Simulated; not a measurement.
**The carbon atom (triplet): density functionals in def2-SVPD**

Aim: run the carbon atom (triplet) with a set of functionals in one basis and compare levels, spin and time.

Computed with an electronic-structure code, Gaussian basis. Level: def2-SVPD, all electrons in the functionals, frozen cores in the correlation of double hybrids and RPA.

To be run: SPW92, PBE, BLYP, revPBE, r2SCAN, B97M-V, PBE0, B3LYP, r2SCANh, r2SCAN0, BHLYP, CAM-B3LYP, wB97X-V, wB97M-V, HSE06, B2PLYP, PBE-QIDH, RPA-PBE.

### Step 1. The atom

A free atom, in its lowest state of this spin that the program finds.

1 atom, charge 0, spin multiplicity 3.

No dispersion term is added; B97M-V, wB97X-V, wB97M-V hold VV10 nonlocal correlation. B3LYP takes the VWN-RPA correlation. HSE06 is the plane-wave form.

### Step 2. SPW92 (unrestricted)

File in.yaml:

```yaml
crystal:
  periodic: [false, false, false]
  atoms:
    - {symbol: C, position_ang: [0.000000, 0.000000, 0.000000]}
basis:
  gaussian: {orbitals: def2-SVPD}
magnetization: {spin_polarized: true, initial_magnetization: 2}
hamiltonian: {xc: {name: SPW92}}
```

The run is started by

```console
> dft run in.yaml --threads 1 --pin off --events-out ev --progress --plain --max-ram 2393MiB
```

Log:

```text
Functional definition: SPW92
  name "SPW92"
  cite "Dirac, Proc. Camb. Phil. Soc. 26, 376 (1930) doi:10.1017/S0305004100016108"
  cite "Slater, Phys. Rev. 81, 385 (1951) doi:10.1103/PhysRev.81.385"
  cite "Perdew & Wang, Phys. Rev. B 45, 13244 (1992) doi:10.1103/PhysRevB.45.13244"
  exchange = slater_x
  correlation = pw_c
155 factors; their error is unknown
mean field evaluation 1: about -1018.1431 eV, gradient 4.6e0 eV
mean field evaluation 2: about -1018.1602 eV, gradient 4.6e0 eV
mean field evaluation 4: about -1018.2833 eV, gradient 1.1e0 eV
mean field evaluation 8: about -1018.2773 eV, gradient 1.8e-3 eV
mean field evaluation 16: about -1018.2773 eV, gradient 5.5e-2 eV
mean field -1018.27730476 eV, -37.4210007369 hartree, gradient 2.7e-6 eV, S^2 2.002731; 1 other end points of the search recorded, 0 dependent functions left out
reference -1018.27732087 eV, -37.4210013289 hartree; 4, 2 occupied and 16, 18 virtual orbitals, 155 factors
Total energy: -1018.27732087 eV, -37.4210013289 hartree
```

Run time: 0.15 s. Hardware: 1 thread of Arm Neoverse V1, shared host.

From the report: ⟨S²⟩ of the determinant 2.003 (pure triplet: 2.00).

### Step 3. PBE (unrestricted)

Changes to in.yaml since step 2:

```diff
@@ -7,2 +7,3 @@
 magnetization: {spin_polarized: true, initial_magnetization: 2}
-hamiltonian: {xc: {name: SPW92}}
+hamiltonian: {xc: {name: PBE}}
+output: {orbitals: {seedname: orbitals}}
```

Same command.

Log:

```text
Functional definition: PBE
  name "PBE"
  cite "Perdew, Burke & Ernzerhof, Phys. Rev. Lett. 77, 3865 (1996) doi:10.1103/PhysRevLett.77.3865"
  parent pbe
  parameter kappa = 0.804
  parameter beta = 0.06672455060314922
  exchange = pbe_x(kappa = kappa, mu = beta*pi^2/3)
  correlation = pbe_c(beta = beta)
155 factors; their error is unknown
mean field evaluation 1: about -1027.1376 eV, gradient 4.8e0 eV
mean field evaluation 2: about -1027.2466 eV, gradient 2.7e0 eV
mean field evaluation 4: about -1027.3014 eV, gradient 2.7e-3 eV
mean field evaluation 8: about -1027.2894 eV, gradient 4.7e-5 eV
mean field evaluation 16: about -1027.1772 eV, gradient 4.5e0 eV
mean field -1027.28938219 eV, -37.7521884739 hartree, gradient 4.7e-5 eV, S^2 2.002894; 1 other end points of the search recorded, 0 dependent functions left out
reference -1027.28940010 eV, -37.7521891319 hartree; 4, 2 occupied and 16, 18 virtual orbitals, 155 factors
Total energy: -1027.28940010 eV, -37.7521891319 hartree
```

Run time: 0.21 s. Hardware: 1 thread of Arm Neoverse V1, shared host.

From the report: ⟨S²⟩ of the determinant 2.003 (pure triplet: 2.00).

### Step 4. BLYP (unrestricted)

Changes to in.yaml since step 3:

```diff
@@ -7,3 +7,2 @@
 magnetization: {spin_polarized: true, initial_magnetization: 2}
-hamiltonian: {xc: {name: PBE}}
-output: {orbitals: {seedname: orbitals}}
+hamiltonian: {xc: {name: BLYP}}
```

Same command.

Log:

```text
Functional definition: BLYP
  name "BLYP"
  cite "Becke, Phys. Rev. A 38, 3098 (1988) doi:10.1103/PhysRevA.38.3098"
  cite "Lee, Yang & Parr, Phys. Rev. B 37, 785 (1988) doi:10.1103/PhysRevB.37.785"
  parameter beta = 0.0042
  parameter a = 0.04918
  parameter b = 0.132
  parameter c = 0.2533
  parameter d = 0.349
  exchange = b88_x(beta = beta)
  correlation = lyp_c(a = a, b = b, c = c, d = d)
155 factors; their error is unknown
mean field evaluation 1: about -1028.4670 eV, gradient 5.1e0 eV
mean field evaluation 2: about -1028.5739 eV, gradient 3.2e0 eV
mean field evaluation 4: about -1028.6496 eV, gradient 1.1e-3 eV
mean field evaluation 8: about -1028.6377 eV, gradient 4.5e-5 eV
mean field evaluation 16: about -1028.5436 eV, gradient 4.1e0 eV
mean field -1028.63766411 eV, -37.8017369205 hartree, gradient 4.5e-5 eV, S^2 2.003145; 1 other end points of the search recorded, 0 dependent functions left out
reference -1028.63785913 eV, -37.8017440873 hartree; 4, 2 occupied and 16, 18 virtual orbitals, 155 factors
Total energy: -1028.63785913 eV, -37.8017440873 hartree
```

It took 0.21 s on 1 thread of Arm Neoverse V1, shared host.

From the report: ⟨S²⟩ of the determinant 2.003 (pure triplet: 2.00).

### Step 5. revPBE (unrestricted)

Changes to in.yaml since step 4:

```diff
@@ -7,2 +7,2 @@
 magnetization: {spin_polarized: true, initial_magnetization: 2}
-hamiltonian: {xc: {name: BLYP}}
+hamiltonian: {xc: {name: revPBE}}
```

The command is unchanged.

Log:

```text
Functional definition: revPBE
  name "revPBE"
  cite "Zhang & Yang, Phys. Rev. Lett. 80, 890 (1998) doi:10.1103/PhysRevLett.80.890"
  cite "Perdew, Burke & Ernzerhof, Phys. Rev. Lett. 77, 3865 (1996) doi:10.1103/PhysRevLett.77.3865"
  parameter kappa = 1.245
  parameter beta = 0.06672455060314922
  exchange = pbe_x(kappa = kappa, mu = beta*pi^2/3)
  correlation = pbe_c(beta = beta)
155 factors; their error is unknown
mean field evaluation 1: about -1028.5001 eV, gradient 4.7e0 eV
mean field evaluation 2: about -1028.6073 eV, gradient 2.5e0 eV
mean field evaluation 4: about -1028.6553 eV, gradient 2.4e-3 eV
mean field evaluation 8: about -1028.6433 eV, gradient 6.3e-5 eV
mean field evaluation 16: about -1028.5268 eV, gradient 4.6e0 eV
mean field -1028.64331500 eV, -37.8019445867 hartree, gradient 6.3e-5 eV, S^2 2.003158; 1 other end points of the search recorded, 0 dependent functions left out
reference -1028.64333733 eV, -37.8019454073 hartree; 4, 2 occupied and 16, 18 virtual orbitals, 155 factors
Total energy: -1028.64333733 eV, -37.8019454073 hartree
```

Wall time 0.21 s (1 thread of Arm Neoverse V1, shared host).

From the report: ⟨S²⟩ of the determinant 2.003 (pure triplet: 2.00).

### Step 6. r2SCAN (unrestricted)

Changes to in.yaml since step 5:

```diff
@@ -7,2 +7,2 @@
 magnetization: {spin_polarized: true, initial_magnetization: 2}
-hamiltonian: {xc: {name: revPBE}}
+hamiltonian: {xc: {name: r2SCAN}}
```

Launched as before.

Log:

```text
Functional definition: r2SCAN
  name "r2SCAN"
  cite "Furness, Kaplan, Ning, Perdew & Sun, J. Phys. Chem. Lett. 11, 8208 (2020) doi:10.1021/acs.jpclett.0c02405"
  cite "Furness, Kaplan, Ning, Perdew & Sun, J. Phys. Chem. Lett. 11, 9248 (2020) doi:10.1021/acs.jpclett.0c03077"
  parent r2scan
  parameter k0 = 0.174
  parameter k1 = 0.065
  parameter a1 = 4.9479
  exchange = r2scan_x(k0 = k0, k1 = k1, a1 = a1)
  correlation = r2scan_c
155 factors; their error is unknown
mean field evaluation 1: about -1028.1675 eV, gradient 4.4e0 eV
mean field evaluation 2: about -1028.2705 eV, gradient 1.4e0 eV
mean field evaluation 4: about -1028.2847 eV, gradient 9.1e-3 eV
mean field evaluation 8: about -1028.2715 eV, gradient 1.2e-3 eV
mean field evaluation 16: about -1028.2715 eV, gradient 1.5e-5 eV
mean field -1028.27147244 eV, -37.7882796247 hartree, gradient 3.2e-5 eV, S^2 2.006491; 1 other end points of the search recorded, 0 dependent functions left out
reference -1028.27147790 eV, -37.7882798256 hartree; 4, 2 occupied and 16, 18 virtual orbitals, 155 factors
Total energy: -1028.27147790 eV, -37.7882798256 hartree
```

Run time: 0.69 s. Hardware: 1 thread of Arm Neoverse V1, shared host.

From the report: ⟨S²⟩ of the determinant 2.006 (pure triplet: 2.00).

### Step 7. B97M-V (unrestricted)

Changes to in.yaml since step 6:

```diff
@@ -7,2 +7,2 @@
 magnetization: {spin_polarized: true, initial_magnetization: 2}
-hamiltonian: {xc: {name: r2SCAN}}
+hamiltonian: {xc: {name: B97M-V}}
```

Same command.

Log (excerpt; [...] marks lines left out):

```text
Functional definition: B97M-V
  name "B97M-V"
  cite "Mardirossian & Head-Gordon, J. Chem. Phys. 142, 074111 (2015) doi:10.1063/1.4907719"
  cite "Becke, J. Chem. Phys. 107, 8554 (1997) doi:10.1063/1.475007"
  cite "Vydrov & Van Voorhis, J. Chem. Phys. 133, 244103 (2010) doi:10.1063/1.3521275"
  # Of w^i u^j: cxij and so on, Table III.
[...]
  gx(w, u) = cx00 + cx01*u + cx02*u^2 + (cx10 + cx11*u)*w
  gss(w, u) = css00 + css02*u^2 + css10*w + (css32*w^3 + css42*w^4)*u^2
  gos(w, u) = cos00 + cos01*u + cos03*u^3 + cos10*w + cos32*w^3*u^2
[...]
      + integral(e_c_pw_mod_opposite_spin*gos(b97_w_opposite, b97_u_opposite)) + vv10(b, c)
155 factors; their error is unknown
[...]
mean field -1028.93332971 eV, -37.8126024309 hartree, gradient 4.1e-6 eV, S^2 2.005280; 1 other end points of the search recorded, 0 dependent functions left out
reference -1028.93335488 eV, -37.8126033556 hartree; 4, 2 occupied and 16, 18 virtual orbitals, 155 factors
Total energy: -1028.93335488 eV, -37.8126033556 hartree
```

It took 0.66 s on 1 thread of Arm Neoverse V1, shared host.

From the report: ⟨S²⟩ of the determinant 2.005 (pure triplet: 2.00).

### Step 8. PBE0 (unrestricted)

Changes to in.yaml since step 7:

```diff
@@ -7,2 +7,3 @@
 magnetization: {spin_polarized: true, initial_magnetization: 2}
-hamiltonian: {xc: {name: B97M-V}}
+hamiltonian: {xc: {name: PBE0}}
+output: {orbitals: {seedname: orbitals}}
```

Launched as before.

Log:

```text
Functional definition: PBE0
  name "PBE0"
  cite "Adamo & Barone, J. Chem. Phys. 110, 6158 (1999) doi:10.1063/1.478522"
  cite "Perdew, Burke & Ernzerhof, Phys. Rev. Lett. 77, 3865 (1996) doi:10.1103/PhysRevLett.77.3865"
  parent pbe
  parameter a = 0.25
  parameter kappa = 0.804
  parameter beta = 0.06672455060314922
  exchange = (1 - a)*pbe_x(kappa = kappa, mu = beta*pi^2/3) + a*exact_x
  correlation = pbe_c(beta = beta)
155 factors; their error is unknown
mean field evaluation 1: about -1027.4676 eV, gradient 3.6e0 eV
mean field evaluation 2: about -1027.5414 eV, gradient 8.4e-1 eV
mean field evaluation 4: about -1027.5467 eV, gradient 5.6e-3 eV
mean field evaluation 8: about -1027.5417 eV, gradient 2.6e-4 eV
mean field -1027.54174298 eV, -37.7614625618 hartree, gradient 2.1e-5 eV, S^2 2.003766; 0 other end points of the search recorded, 0 dependent functions left out
reference -1027.54175421 eV, -37.7614629743 hartree; 4, 2 occupied and 16, 18 virtual orbitals, 155 factors
Total energy: -1027.54175421 eV, -37.7614629743 hartree
```

Wall time 0.15 s (1 thread of Arm Neoverse V1, shared host).

From the report: ⟨S²⟩ of the determinant 2.004 (pure triplet: 2.00).

### Step 9. B3LYP (unrestricted)

Changes to in.yaml since step 8:

```diff
@@ -7,3 +7,2 @@
 magnetization: {spin_polarized: true, initial_magnetization: 2}
-hamiltonian: {xc: {name: PBE0}}
-output: {orbitals: {seedname: orbitals}}
+hamiltonian: {xc: {name: B3LYP}}
```

The command is unchanged.

Log:

```text
Functional definition: B3LYP
  name "B3LYP"
  cite "Stephens, Devlin, Chabalowski & Frisch, J. Phys. Chem. 98, 11623 (1994) doi:10.1021/j100096a001"
  cite "Becke, Phys. Rev. A 38, 3098 (1988) doi:10.1103/PhysRevA.38.3098"
  cite "Lee, Yang & Parr, Phys. Rev. B 37, 785 (1988) doi:10.1103/PhysRevB.37.785"
  cite "Vosko, Wilk & Nusair, Can. J. Phys. 58, 1200 (1980) doi:10.1139/p80-159"
  parameter a0 = 0.2
  parameter ax = 0.72
  parameter ac = 0.81
  exchange = (1 - a0 - ax)*slater_x + ax*b88_x + a0*exact_x
  correlation = (1 - ac)*vwn_rpa_c + ac*lyp_c
155 factors; their error is unknown
mean field evaluation 1: about -1028.9117 eV, gradient 3.8e0 eV
mean field evaluation 2: about -1028.9908 eV, gradient 1.3e0 eV
mean field evaluation 4: about -1029.0030 eV, gradient 3.3e-3 eV
mean field evaluation 8: about -1028.9968 eV, gradient 1.2e-4 eV
mean field -1028.99681442 eV, -37.8149354509 hartree, gradient 1.1e-5 eV, S^2 2.003785; 0 other end points of the search recorded, 0 dependent functions left out
reference -1028.99694304 eV, -37.8149401777 hartree; 4, 2 occupied and 16, 18 virtual orbitals, 155 factors
Total energy: -1028.99694304 eV, -37.8149401777 hartree
```

Wall time 0.15 s (1 thread of Arm Neoverse V1, shared host).

From the report: ⟨S²⟩ of the determinant 2.004 (pure triplet: 2.00).

### Step 10. r2SCANh (unrestricted)

Changes to in.yaml since step 9:

```diff
@@ -7,2 +7,2 @@
 magnetization: {spin_polarized: true, initial_magnetization: 2}
-hamiltonian: {xc: {name: B3LYP}}
+hamiltonian: {xc: {name: r2SCANh}}
```

Launched as before.

Log:

```text
Functional definition: r2SCANh
  name "r2SCANh"
  cite "Bursch, Neugebauer, Ehlert & Grimme, J. Chem. Phys. 156, 134105 (2022) doi:10.1063/5.0086040"
  cite "Furness, Kaplan, Ning, Perdew & Sun, J. Phys. Chem. Lett. 11, 8208 (2020) doi:10.1021/acs.jpclett.0c02405"
  cite "Furness, Kaplan, Ning, Perdew & Sun, J. Phys. Chem. Lett. 11, 9248 (2020) doi:10.1021/acs.jpclett.0c03077"
  parent r2scan
  parameter a = 0.1
  parameter k0 = 0.174
  parameter k1 = 0.065
  parameter a1 = 4.9479
  exchange = (1 - a)*r2scan_x(k0 = k0, k1 = k1, a1 = a1) + a*exact_x
  correlation = r2scan_c
155 factors; their error is unknown
mean field evaluation 1: about -1028.1901 eV, gradient 4.1e0 eV
mean field evaluation 2: about -1028.2839 eV, gradient 1.0e0 eV
mean field evaluation 4: about -1028.2913 eV, gradient 1.1e-2 eV
mean field evaluation 8: about -1028.2810 eV, gradient 1.4e-3 eV
mean field -1028.28103942 eV, -37.7886312048 hartree, gradient 4.4e-5 eV, S^2 2.006628; 0 other end points of the search recorded, 0 dependent functions left out
reference -1028.28104437 eV, -37.7886313867 hartree; 4, 2 occupied and 16, 18 virtual orbitals, 155 factors
Total energy: -1028.28104437 eV, -37.7886313867 hartree
```

Run time: 0.51 s. Hardware: 1 thread of Arm Neoverse V1, shared host.

From the report: ⟨S²⟩ of the determinant 2.007 (pure triplet: 2.00).

[end of part 1 of 2]
